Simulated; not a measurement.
Rock-salt CaTe was calculated with LDA (PAW).

Settings: plane-wave cutoff 520 eV, 10×10×10 k mesh, Fermi–Dirac smearing 0.01 eV, scalar-relativistic PAW data made under PBE.

Equation-of-state points:

| V (Å³/atom) | E − E_lowest (meV/atom) | P (GPa) |
|---|---|---|
| 28.125 | 16.49 | 3.11 |
| 28.724 | 7.05 | 1.96 |
| 29.322 | 1.68 | 0.93 |
| 29.920 | 0.00 | -0.01 |
| 30.519 | 1.64 | -0.86 |
| 31.117 | 6.29 | -1.62 |
| 31.716 | 13.65 | -2.31 |

Question: Estimate the bulk modulus and its pressure derivative from these points.

Answer: V0 = 29.914 Å³/atom, B0 = 44.5 GPa, B′ = 4.1 (fit to the energies at full precision).

Measured, for comparison: bulk modulus 41.8 GPa (temperature not stated, no zero-point or thermal correction; as tabulated in Roshan et al. (2021), arXiv:2110.13857); equilibrium volume per atom 31.98 Å³/atom (room temperature, no zero-point or thermal correction; as tabulated in Lucero et al. (2012), arXiv:1111.4515). Computed (rounded) less measured: bulk modulus +6 %, equilibrium volume per atom -6.5 %. A static lattice is as a rule a little smaller and stiffer than an uncorrected measurement, which narrows the difference in the bulk modulus and would widen misses of the other sign.

Spin–orbit coupling is not included.

The program is a code for electronic structure.
